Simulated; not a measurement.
# AlP₂H (singlet): trial inputs and their diagnosis at a displaced geometry (v2)

3 inputs are run for AlP₂H (singlet) as typed; the log has to tell whether the result can be used and what must change.

Method: the settings change from run to run; program: unnamed code, Gaussian basis.

18 further runs of the same task are left out: 8 that didn't finish, 10 set aside as unsound or not needed.

## (1) The geometry

The geometry is a PBE0/def2-TZVP stationary point (not a proven minimum) with its atoms shifted at random (size 0.100 Å).

4 atoms, charge 0, spin multiplicity 1.

Atoms are counted from 1 here; the program's logs count them from 0.

Bond lengths: Al1–P2 2.241 Å, Al1–P3 2.252 Å, Al1–H4 1.593 Å, P2–P3 2.129 Å. Angles: P2–Al1–P3 56.6°, P2–Al1–H4 154.3°, P3–Al1–H4 148.6°, Al1–P2–P3 62.0°, Al1–P3–P2 61.5°.

## (2) Try 1

in.yaml reads:

```yaml
crystal:
  periodic: [false, false, false]
  atoms:
    - {symbol: Al, position_ang: [0.087233, 0.006288, 1.342018]}
    - {symbol: P, position_ang: [-0.077641, 1.062100, -0.628154]}
    - {symbol: P, position_ang: [-0.001020, -1.065200, -0.636334]}
    - {symbol: H, position_ang: [0.082088, -0.073032, 2.932976]}
basis:
  gaussian: {orbitals: 6-31G}
magnetization: {spin_polarized: false}
correlation: {method: mp4, electrons: outside_noble_gas}
```

On the command line:

```sh
> dft run in.yaml --threads 1 --pin off --events-out ev --progress --plain --max-ram 2393MiB
```

The log of the run:

```text
Error: YAML parse error: error: line 11 column 23: unknown variant `mp4`, expected one of mp2, rpa, ccsd, ccsd_t, bccd, bccd_t, ccsdt, ccsdt_q, ccsdt_q_b, ccsdtq, fci, sc_nevpt2, fic_nevpt4_sd, fic_mrcisd_q, fic_mrcisd_q_relaxed
  --> <input>:11:23
   |
 9 |   gaussian: {orbitals: 6-31G}
10 | magnetization: {spin_polarized: false}
11 | correlation: {method: mp4, electrons: outside_noble_gas}
   |                       ^ unknown variant `mp4`, expected one of mp2, rpa, ccsd, ccsd_t, bccd, bccd_t, ccsdt, ccsdt_q, ccsdt_q_b, ccsdtq, fci, sc_nevpt2, fic_nevpt4_sd, fic_mrcisd_q, fic_mrcisd_q_relaxed
```

Wall time 0.04 s (1 thread of Intel Xeon at 2.50GHz, shared host).

What is wrong: The run was refused. The method's name isn't one that the program knows. Cure: name one from the list in the message.

## (3) Try 2

in.yaml reads:

```yaml
crystal:
  periodic: [false, false, false]
  atoms:
    - {symbol: Al, position_ang: [0.087233, 0.006288, 1.342018]}
    - {symbol: P, position_ang: [-0.077641, 1.062100, -0.628154]}
    - {symbol: P, position_ang: [-0.001020, -1.065200, -0.636334]}
    - {symbol: H, position_ang: [0.082088, -0.073032, 2.932976]}
basis:
  gaussian: {orbitals: def2-SVP, point_charges: [{charge: -0.50, position_ang: [4.768, 0.530, 0.372]}]}
correlation: {active_space: {window: {electrons: 2, orbitals: 2}, states: [{multiplicity: 1, weights: [1, 1]}], root: 5}}
accuracy: high
```

The command is unchanged.

The log of the run:

```text
Error: the active space averages no state 5, counted from zero
```

Wall time 0.1 s (1 thread of Intel Xeon at 2.50GHz, shared host).

**Diagnosis.** The run was refused. The root asked for lies beyond the states averaged. To mend it, average more states or name a lower root.

## (4) Try 3

in.yaml reads:

```yaml
crystal:
  periodic: [false, false, false]
  atoms:
    - {symbol: Al, position_ang: [0.087233, 0.006288, 1.342018]}
    - {symbol: P, position_ang: [-0.077641, 1.062100, -0.628154]}
    - {symbol: P, position_ang: [-0.001020, -1.065200, -0.636334]}
    - {symbol: H, position_ang: [0.082088, -0.073032, 2.932976]}
basis:
  gaussian: {orbitals: cc-pVDZ, point_charges: [{charge: -1.00, position_ang: [2.611, 0.634, -0.209]}]}
magnetization: {spin_polarized: true, initial_magnetization: 4}
correlation: {method: ccsd, electrons: outside_noble_gas}
```

Same command.

The log of the run, shortened:

```text
Functional definition: HF
  name "HF"
  cite "Fock, Z. Phys. 61, 126 (1930) doi:10.1007/BF01340294"
  parent pbe
[...]
608 factors; integrals over basis functions are off by at most 1.3e-3 eV
[...]
mean field -25139.91757595 eV, -923.8749304679 hartree, gradient 2.0e-6 eV, S^2 6.043223; 5 other end points of the search recorded, 0 dependent functions left out
determinant -25139.91757595 eV, -923.8749304679 hartree, with singles and doubles -25147.17901917 eV, -924.1417835843 hartree
determinant -25138.82201730 eV, -923.8346694302 hartree, with singles and doubles -25146.18338839 eV, -924.1051948281 hartree
determinant -25138.46875628 eV, -923.8216873272 hartree, with singles and doubles -25145.80635307 eV, -924.0913390355 hartree
15 core orbitals not correlated: weight in the atoms' cores, before any rotation towards them, 1.000 or more for the frozen orbitals, at most 0.000 for the correlated occupied ones
reference -25139.91757595 eV, -923.8749304679 hartree; 9, 5 occupied and 35, 39 virtual orbitals, 608 factors
second order -6.14675063 eV of doubles, -0.00000000 eV of singles
cycle   1  -7.26163075 eV  change   -1.9e-4 eV  update   1.2e-3
[...]
cycle  10  -7.26197048 eV  change   -1.3e-5 eV  update   8.8e-6
Total energy: -25147.17954642 eV, -924.1418029606 hartree
```

Run time: 23 s. Hardware: 1 thread of Intel Xeon at 2.50GHz, shared host.

Diagnosis: The run converged, which proves nothing about the input. Far too many unpaired electrons are asked for. Its energy belongs to the state of multiplicity 5, not to the singlet that was meant. Fix: set initial_magnetization to that of the wanted state.

## (5) How the runs ended

```csv
try,level,ended,cause,time
1,'mp4'/6-31G,refused,the method's name isn't one that the program knows,0.04 s
2,"CASSCF(2,2)/def2-SVP",refused,the root asked for lies beyond the states averaged,0.1 s
3,CCSD on UHF/cc-pVDZ,converged,far too many unpaired electrons are asked for,23 s
```

2 refused, 1 converged. The input that converges on a wrong geometry or spin is the dangerous one: no error points at it, so geometry and ⟨S²⟩ have to be checked.
